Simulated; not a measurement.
In LDA in a plane-wave PAW code, Sn in the β-Sn type structure (I4_1/amd) relaxes to a = 5.806 Å, c = 3.106 Å.

Electronic character: metallic (no gap).

The bulk modulus is 60.1 GPa. The relaxed-ion elastic constants in GPa are C11 = 83.4, C12 = 60.5, C13 = 33.7, C33 = 115, C44 = 24.7, C66 = 25.2. The elastic constants imply a Debye temperature near 198 K.

Measured, for comparison: B₀ (GPa) 57.0 [temperature not stated; as given in Tao Chen, Fengbo Yuan, Jianchuan Liu et al., Physical Review Materials (2023), arXiv:2209.05059] against 60.1; C11 (GPa) 75.3 [temperature not stated; as given in Daniel N. Blaschke, Journal of Physics and Chemistry of Solids (2018), arXiv:1804.01586] against 83.4; C12 (GPa) 61.6 [temperature not stated; as given in Daniel N. Blaschke, Journal of Physics and Chemistry of Solids (2018), arXiv:1804.01586] against 60.5. The calculation is for a static lattice.

The LDA relaxation kept the symmetry of its start. As this level gives no gap, shear constants depend on the k-mesh and smearing (Fermi–Dirac, 0.1 eV here). Axis ratios of metals converge slowly with the k-mesh, so a and c are less sure than the volume. On the denser mesh and wider smearing of the elastic run this cell carries a stress of 0.5 GPa. Scalar-relativistic: spin–orbit coupling is off unless named, which matters more the heavier the elements.

Potentials: the later of the program's two PAW sets.
